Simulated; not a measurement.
# CH₃Si (doublet): one geometry, many settings

Aim: run CH₃Si (doublet) at one geometry under a spread of methods and options, and see what each costs and gives.

Method: the settings change from run to run; program: unnamed code, Gaussian basis.

17 further runs of the same task are left out: 6 that didn't finish, 11 set aside as unsound or not needed.

### Step 1. The system

The geometry is a PBE0/def2-TZVP stationary point (not a proven minimum).

5 atoms, charge 0, spin multiplicity 2.

Atoms are counted from 1 here; the program's logs count them from 0.

Bond lengths: Si1–C2 1.890 Å, Si1–H3 1.488 Å, Si1–H4 1.488 Å, Si1–H5 1.492 Å. Angles: C2–Si1–H3 112.5°, C2–Si1–H4 112.5°, C2–Si1–H5 101.7°, H3–Si1–H4 109.7°, H3–Si1–H5 110.2°, H4–Si1–H5 110.2°.

### Step 2. MP2 on ROHF/cc-pVDZ

Contents of in.yaml:

```yaml
crystal:
  periodic: [false, false, false]
  atoms:
    - {symbol: Si, position_ang: [-0.002716, 0.000000, 0.492711]}
    - {symbol: C, position_ang: [0.023717, -0.000001, -1.396758]}
    - {symbol: H, position_ang: [0.630455, -1.216386, 1.069825]}
    - {symbol: H, position_ang: [0.630650, 1.216284, 1.069826]}
    - {symbol: H, position_ang: [-1.468051, 0.000117, 0.775218]}
basis:
  gaussian: {orbitals: cc-pVDZ}
magnetization: {spin_polarized: false, initial_magnetization: 1}
correlation: {method: mp2, electrons: all}
```

The run is started by

```sh
$ dft run in.yaml --threads 1 --pin off --events-out ev --progress --plain --max-ram 2393MiB
```

Output:

```text
Functional definition: HF
  name "HF"
  cite "Fock, Z. Phys. 61, 126 (1930) doi:10.1007/BF01340294"
  parent pbe
  exchange = exact_x
  correlation = 0
444 factors; integrals over basis functions are off by at most 1.1e-3 eV
mean field evaluation 1: about -8933.8518 eV, gradient 1.2e1 eV
mean field evaluation 2: about -8933.8540 eV, gradient 1.2e1 eV
mean field evaluation 4: about -8935.0853 eV, gradient 9.7e-1 eV
mean field evaluation 8: about -8935.0950 eV, gradient 1.7e-4 eV
mean field evaluation 16: about -8934.9913 eV, gradient 2.6e-6 eV
mean field evaluation 32: about -8935.0686 eV, gradient 2.8e-1 eV
mean field -8935.09500838 eV, -328.3586851332 hartree, gradient 2.1e-6 eV, S^2 0.750000; 6 other end points of the search recorded, 0 dependent functions left out
unrestricted determinant -8935.51850930 eV, -328.3742485049 hartree, S^2 1.3950
reference -8935.09500838 eV, -328.3586851332 hartree; 12, 11 occupied and 35, 36 virtual orbitals, 444 factors
second order -5.06913277 eV of doubles, -0.06454290 eV of singles
Total energy: -8940.22868406 eV, -328.5473442344 hartree
```

Wall time 0.78 s (1 thread of Arm Neoverse V1, shared host).

### Step 3. CASSCF(7,5)/6-31G*

in.yaml: that of step 2 with these lines changed.

```diff
@@ -9,4 +9,5 @@
 basis:
-  gaussian: {orbitals: cc-pVDZ}
+  gaussian: {orbitals: "6-31G*", point_charges: [{charge: -0.50, position_ang: [4.069, -0.186, 0.212]}]}
 magnetization: {spin_polarized: false, initial_magnetization: 1}
-correlation: {method: mp2, electrons: all}
+correlation: {active_space: {window: {electrons: 7, orbitals: 5}}}
+output: {forces: true}
```

Same command.

Output, cut to the lines that bear on the results:

```text
Functional definition: HF
  name "HF"
  cite "Fock, Z. Phys. 61, 126 (1930) doi:10.1007/BF01340294"
  parent pbe
[...]
405 factors; integrals over basis functions are off by at most 8.7e-4 eV
[...]
mean field -8934.64579632 eV, -328.3421768944 hartree, gradient 1.3e-6 eV, S^2 0.750000; 4 other end points of the search recorded, 0 dependent functions left out
reference -8934.64579632 eV, -328.3421768944 hartree; 12, 11 occupied and 28, 29 virtual orbitals, 405 factors
state -8935.23244998 eV, -328.3637360187 hartree
[...]
Total energy: -8935.23244998 eV, -328.3637360187 hartree
Atom 0 at    -0.002716     0.000000     0.492711 Å, force     0.414826    -0.026739     0.812067 eV/Å
Atom 1 at     0.023717    -0.000001    -1.396758 Å, force    -0.051959    -0.001121    -0.692203 eV/Å
Atom 2 at     0.630455    -1.216386     1.069825 Å, force    -0.214254     0.220772    -0.052795 eV/Å
Atom 3 at     0.630650     1.216284     1.069826 Å, force    -0.209084    -0.206632    -0.044877 eV/Å
Atom 4 at    -1.468051     0.000117     0.775218 Å, force     0.145527     0.007694    -0.016138 eV/Å
Dipole moment:     0.133782    -0.005921     0.309895 e Å
```

It took 1.2 s on 1 thread of Arm Neoverse V1, shared host.

From the report: 50 determinants; active occupations 2.00, 2.00, 1.93, 1.00, 0.07.

### Step 4. BCCD on UHF/6-31G*

Contents of in.yaml:

```yaml
crystal:
  periodic: [false, false, false]
  atoms:
    - {symbol: Si, position_ang: [-0.002716, 0.000000, 0.492711]}
    - {symbol: C, position_ang: [0.023717, -0.000001, -1.396758]}
    - {symbol: H, position_ang: [0.630455, -1.216386, 1.069825]}
    - {symbol: H, position_ang: [0.630650, 1.216284, 1.069826]}
    - {symbol: H, position_ang: [-1.468051, 0.000117, 0.775218]}
basis:
  gaussian: {orbitals: "6-31G*"}
magnetization: {spin_polarized: true, initial_magnetization: 1}
correlation: {method: bccd, electrons: outside_noble_gas}
```

Launched as before.

Output, cut to the lines that bear on the results:

```text
Functional definition: HF
  name "HF"
  cite "Fock, Z. Phys. 61, 126 (1930) doi:10.1007/BF01340294"
  parent pbe
[...]
405 factors; integrals over basis functions are off by at most 8.7e-4 eV
[...]
mean field -8934.93497439 eV, -328.3528039926 hartree, gradient 2.1e-6 eV, S^2 1.389301; 14 other end points of the search recorded, 0 dependent functions left out
determinant -8934.93497439 eV, -328.3528039926 hartree, with singles and doubles -8939.83285539 eV, -328.5327977992 hartree
determinant -8934.92866109 eV, -328.3525719828 hartree, with singles and doubles -8939.83040314 eV, -328.5327076806 hartree
determinant -8934.49918608 eV, -328.3367890675 hartree, with singles and doubles -8939.72016117 eV, -328.5286563631 hartree
determinant -8934.10068881 eV, -328.3221445628 hartree, with singles and doubles -8939.28263074 eV, -328.5125774164 hartree
[...]
determinant -8934.93497439 eV, -328.3528039926 hartree, with singles and doubles -8939.84856098 eV, -328.5333749690 hartree
determinant -8934.92866109 eV, -328.3525719828 hartree, with singles and doubles -8939.84674231 eV, -328.5333081340 hartree
determinant -8934.49918608 eV, -328.3367890675 hartree, with singles and doubles -8939.72155116 eV, -328.5287074442 hartree
6 core orbitals not correlated: weight in the atoms' cores, before any rotation towards them, 1.000 or more for the frozen orbitals, at most 0.000 for the correlated occupied ones
reference -8934.93497439 eV, -328.3528039926 hartree; 6, 5 occupied and 28, 29 virtual orbitals, 405 factors
second order -3.75466359 eV of doubles, -0.00000000 eV of singles
cycle   1  -4.91290188 eV  change    6.8e-4 eV  update   7.7e-3
[...]
cycle  12  -4.90718910 eV  change    1.2e-6 eV  update   2.6e-6
WARN: the results are in doubt because among natural orbitals the method converges to other amplitudes
Total energy: -8939.84216349 eV, -328.5331398657 hartree
In doubt: among natural orbitals the method converges to other amplitudes
```

It took 7 s on 1 thread of Arm Neoverse V1, shared host.

From the report: ⟨S²⟩ of the determinant 1.389 (pure doublet: 0.75); correlation -4.9072 eV; largest double amplitude 0.12. The determinant is far from a pure spin state, so its energy mixes those of several spin states (harmless only where they are near-degenerate, as at dissociation). The program marks this result as in doubt; its last lines say why.

### Step 5. CCSDT on UHF/6-31G*

in.yaml: that of step 4 with these lines changed.

```diff
@@ -9,4 +9,5 @@
 basis:
-  gaussian: {orbitals: "6-31G*"}
+  gaussian: {orbitals: "6-31G*", fitting: {mean_field: def2-universal-jkfit}}
 magnetization: {spin_polarized: true, initial_magnetization: 1}
-correlation: {method: bccd, electrons: outside_noble_gas}
+correlation: {method: ccsdt, electrons: outside_noble_gas}
+scf: {lower_state_search: off}
```

Launched as before.

Output, cut to the lines that bear on the results:

```text
Functional definition: HF
  name "HF"
  cite "Fock, Z. Phys. 61, 126 (1930) doi:10.1007/BF01340294"
  parent pbe
[...]
257 factors; integrals over basis functions are off by at most 1.1e-1 eV
[...]
mean field -8934.93448911 eV, -328.3527861587 hartree, gradient 1.5e-6 eV, S^2 1.389230; 0 other end points of the search recorded, 0 dependent functions left out
6 core orbitals not correlated: weight in the atoms' cores, before any rotation towards them, 1.000 or more for the frozen orbitals, at most 0.000 for the correlated occupied ones
reference -8934.93448911 eV, -328.3527861587 hartree; 6, 5 occupied and 28, 29 virtual orbitals, 257 factors
second order -3.75363469 eV of doubles, -0.00000000 eV of singles
cycle   1  -4.47391295 eV  change   -7.2e-1 eV  update   7.6e-2
[...]
cycle  49  -5.07539426 eV  change    5.3e-7 eV  update   1.7e-7
Total energy: -8940.00988337 eV, -328.5393034574 hartree
Checks for a lower state left out: stability, starts, cluster_reference, orbital_swaps, neighbouring_geometries, increment
```

Wall time 12 s (1 thread of Arm Neoverse V1, shared host).

From the report: ⟨S²⟩ of the determinant 1.389 (pure doublet: 0.75); correlation -5.0754 eV; T1 0.128; largest double amplitude 0.14. The determinant is far from a pure spin state, so its energy mixes those of several spin states (harmless only where they are near-degenerate, as at dissociation).

### Step 6. BCCD(T)/6-31G*

Contents of in.yaml:

```yaml
crystal:
  periodic: [false, false, false]
  atoms:
    - {symbol: Si, position_ang: [-0.002716, 0.000000, 0.492711]}
    - {symbol: C, position_ang: [0.023717, -0.000001, -1.396758]}
    - {symbol: H, position_ang: [0.630455, -1.216386, 1.069825]}
    - {symbol: H, position_ang: [0.630650, 1.216284, 1.069826]}
    - {symbol: H, position_ang: [-1.468051, 0.000117, 0.775218]}
basis:
  gaussian: {orbitals: "6-31G*"}
magnetization: {spin_polarized: false, initial_magnetization: 1}
hamiltonian: {xc: {name: PBE}, pseudopotentials: {relativity: scalar}}
correlation: {method: bccd_t, electrons: outside_noble_gas, diis_vectors: 1}
output: {forces: true}
```

The command is unchanged.

Output, cut to the lines that bear on the results:

```text
Functional definition: PBE
  name "PBE"
  cite "Perdew, Burke & Ernzerhof, Phys. Rev. Lett. 77, 3865 (1996) doi:10.1103/PhysRevLett.77.3865"
  parent pbe
[...]
405 factors; integrals over basis functions are off by at most 8.7e-4 eV
[...]
mean field -8965.97401982 eV, -329.4934678730 hartree, gradient 1.5e-6 eV, S^2 0.750000; 6 other end points of the search recorded, 0 dependent functions left out
unrestricted determinant -8950.13140526 eV, -328.9112625264 hartree, S^2 1.3870
6 core orbitals not correlated: weight in the atoms' cores, before any rotation towards them, 1.000 or more for the frozen orbitals, at most 0.000 for the correlated occupied ones
reference -8948.94950305 eV, -328.8678284214 hartree; 6, 5 occupied and 28, 29 virtual orbitals, 405 factors
second order -4.60394643 eV of doubles, -0.48915108 eV of singles
cycle   1  -5.62131784 eV  change   -5.3e-1 eV  update   7.5e-2
[...]
cycle 110  -5.95496831 eV  change   -1.5e-8 eV  update   6.2e-8
perturbative correction -0.15114883 eV, -0.0055546171 hartree
[...]
Total energy: -8955.05562020 eV, -329.0922240876 hartree
Relativity: scalar
Atom 0 at    -0.002716     0.000000     0.492711 Å, force     0.139363    -0.000012     0.453648 eV/Å
Atom 1 at     0.023717    -0.000001    -1.396758 Å, force    -0.078208     0.000007    -0.674786 eV/Å
Atom 2 at     0.630455    -1.216386     1.069825 Å, force     0.024912    -0.094296     0.116043 eV/Å
Atom 3 at     0.630650     1.216284     1.069826 Å, force     0.024928     0.094291     0.116043 eV/Å
Atom 4 at    -1.468051     0.000117     0.775218 Å, force    -0.110995     0.000009    -0.010948 eV/Å
Dipole moment:     0.021802    -0.000002     0.319231 e Å
```

It took 19 s on 1 thread of Arm Neoverse V1, shared host.

From the report: correlation -6.1061 eV; largest double amplitude 0.09.

### Step 7. CCSD(T) on UHF/cc-pVDZ

Contents of in.yaml:

```yaml
crystal:
  periodic: [false, false, false]
  atoms:
    - {symbol: Si, position_ang: [-0.002716, 0.000000, 0.492711]}
    - {symbol: C, position_ang: [0.023717, -0.000001, -1.396758]}
    - {symbol: H, position_ang: [0.630455, -1.216386, 1.069825]}
    - {symbol: H, position_ang: [0.630650, 1.216284, 1.069826]}
    - {symbol: H, position_ang: [-1.468051, 0.000117, 0.775218]}
basis:
  gaussian: {orbitals: cc-pVDZ}
magnetization: {spin_polarized: true, initial_magnetization: 1}
hamiltonian: {pseudopotentials: {relativity: none}}
correlation: {method: ccsd_t, electrons: outside_noble_gas, diis_vectors: 1}
accuracy: high
```

Launched as before.

Output, cut to the lines that bear on the results:

```text
Functional definition: HF
  name "HF"
  cite "Fock, Z. Phys. 61, 126 (1930) doi:10.1007/BF01340294"
  parent pbe
[...]
1070 factors; integrals over basis functions are off by at most 3.3e-9 eV
[...]
mean field -8935.51856469 eV, -328.3742505402 hartree, gradient 2.3e-8 eV, S^2 1.395011; 16 other end points of the search recorded, 0 dependent functions left out
determinant -8935.51856469 eV, -328.3742505402 hartree, with singles and doubles -8941.27882253 eV, -328.5859361116 hartree
determinant -8935.51272694 eV, -328.3740360070 hartree, with singles and doubles -8941.27604603 eV, -328.5858340772 hartree
determinant -8935.09088743 eV, -328.3585336910 hartree, with singles and doubles -8941.18104015 eV, -328.5823426752 hartree
determinant -8934.71411978 eV, -328.3446877353 hartree, with singles and doubles -8940.67915340 eV, -328.5638986775 hartree
[...]
determinant -8935.09088743 eV, -328.3585336910 hartree, with singles and doubles -8941.18234019 eV, -328.5823904508 hartree
determinant -8935.19176363 eV, -328.3622408231 hartree, with singles and doubles -8941.28773243 eV, -328.5862635445 hartree
determinant -8935.19176363 eV, -328.3622408231 hartree, with singles and doubles -8941.29075431 eV, -328.5863745965 hartree
6 core orbitals not correlated: weight in the atoms' cores, before any rotation towards them, 1.000 or more for the frozen orbitals, at most 0.000 for the correlated occupied ones
reference -8935.51856469 eV, -328.3742505402 hartree; 6, 5 occupied and 35, 36 virtual orbitals, 1070 factors
second order -4.45956628 eV of doubles, -0.00000000 eV of singles
cycle   1  -5.77810023 eV  change   -5.7e-6 eV  update   4.7e-6
[...]
cycle  78  -5.77811439 eV  change   8.1e-11 eV  update  6.1e-10
perturbative correction -0.16081947 eV, -0.0059100066 hartree
Total energy: -8941.45749855 eV, -328.5925023342 hartree
```

Run time: 25 s. Hardware: 1 thread of Arm Neoverse V1, shared host.

From the report: ⟨S²⟩ of the determinant 1.395 (pure doublet: 0.75); correlation -5.9389 eV; T1 0.042; largest double amplitude 0.10. The determinant is far from a pure spin state, so its energy mixes those of several spin states (harmless only where they are near-degenerate, as at dissociation).

### Step 8. All runs side by side

 † marks a result that the program doubts.

```
                                           level         correlated  functions  energy (eV)    time
                             MP2 on ROHF/cc-pVDZ                all         47   -8940.2287  0.78 s
      CASSCF(7,5)/6-31G* (beside a point charge)                            40   -8935.2324   1.2 s
                            BCCD on UHF/6-31G* †  outside noble gas         40   -8939.8422     7 s
                             CCSDT on UHF/6-31G*  outside noble gas         40   -8940.0099    12 s
BCCD(T)/6-31G* (on PBE orbitals, relativity set)  outside noble gas         40   -8955.0556    19 s
                          CCSD(T) on UHF/cc-pVDZ  outside noble gas         47   -8941.4575    25 s
```

### Step 9. Results

| quantity | value |
| --- | --- |
| runs | 6 |
| quickest | MP2 on ROHF/cc-pVDZ, 0.78 s |
| slowest | CCSD(T) on UHF/cc-pVDZ, 25 s |

What this shows: Total energies in different bases, with other cores or another treatment of relativity can't be set against each other. CCSD(T) on UHF/cc-pVDZ took 31 times as long as MP2 on ROHF/cc-pVDZ; the jobs differ in more than the method.
